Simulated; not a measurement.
## Enthalpy of formation of some intermetallic compounds

Method: PBE0 (PAW). References are measured values at room or unstated temperature, uncorrected, so that the deviations hold thermal and zero-point effects besides the level's error.

Values in eV/atom.

| solid | reference | PBE0 | deviation (eV/atom) |
|---|---|---|---|
| L1₀ (CuAu-type) FePt | -0.238† | -0.549 | -0.311 |
| CsCl-type AuZn (cubic form, which distorts at low temperature) | -0.235† | -0.253 | -0.018 |
| L1₂ (Cu3Au-type) Al3Sc | -0.451† | -0.527 | -0.076 |
| L1₂ (Cu3Au-type) Ni3Al | -0.420† | -0.499 | -0.079 |
| antifluorite Mg2Ge | -0.398† | -0.330 | +0.068 |
| ZrAl3 (I4/mmm, No. 139) | -0.502† | ? | ? |

Task: Estimate the withheld PBE0 value.

Result: The deviations of the other rows run from -0.311 eV/atom to +0.068 eV/atom, with a median of -0.076 eV/atom; carried to the reference -0.502 it gives -0.578 eV/atom. The run gives -0.583 eV/atom (-0.081 eV/atom); the row was picked among those where that median comes within half of the row's own deviation. Over these 6 solids the mean deviation is -0.083 eV/atom, the mean absolute deviation 0.106 eV/atom (median 0.078 eV/atom), and the worst case L1₀ (CuAu-type) FePt at -0.311 eV/atom; the value is below the reference in 5 of 6 cases.

Spin–orbit coupling is left out, also for the solids with elements from indium on (L1₀ (CuAu-type) FePt, CsCl-type AuZn); its size isn't shown.

† marks references with one source in our tables, § those from which another value on file, of any temperature, differs by over 15 %.

Differences are worked out from the printed values.

Each level is taken at its own relaxed cell. Caveats: symmetry holds this phase in the static calculation, where it need not be a minimum (CsCl-type AuZn). The program's density-functional and Hartree–Fock values are scalar-relativistic unless marked +SOC, with PAW data made under PBE.

The program's runs of these crystals have no spin polarisation, but for L1₀ (CuAu-type) FePt, L1₂ (Cu3Au-type) Ni3Al. A magnetic state wasn't tried for L1₂ (Cu3Au-type) Al3Sc with meta-GGA or hybrid levels, which favour moments.

Density-functional runs with spin start from parallel moments for L1₀ (CuAu-type) FePt, parallel moments for L1₂ (Cu3Au-type) Ni3Al.

Not in this set, of the intermetallic compounds with a reference value in our tables and a result at some level: 36 for no value at PBE0 (not run, a failed fit, an unstable or unbound cell, or a value held back for tests); 29 for a reference of another kind, counted apart; 10 for a doubt noted on the run at PBE0; 4 for a run that failed a test (PBE0); 1 for a magnetic order that the level lost (PBE0); 1 for another kind of cell. These can be a level's worst cases. At least 12 more with a reference value are held back for tests. Layered and molecular crystals are counted apart.

References as tabulated in Wang et al. (2021), doi:10.1038/s41598-021-94550-5; Nepal et al. (2020), arXiv:2007.11150.
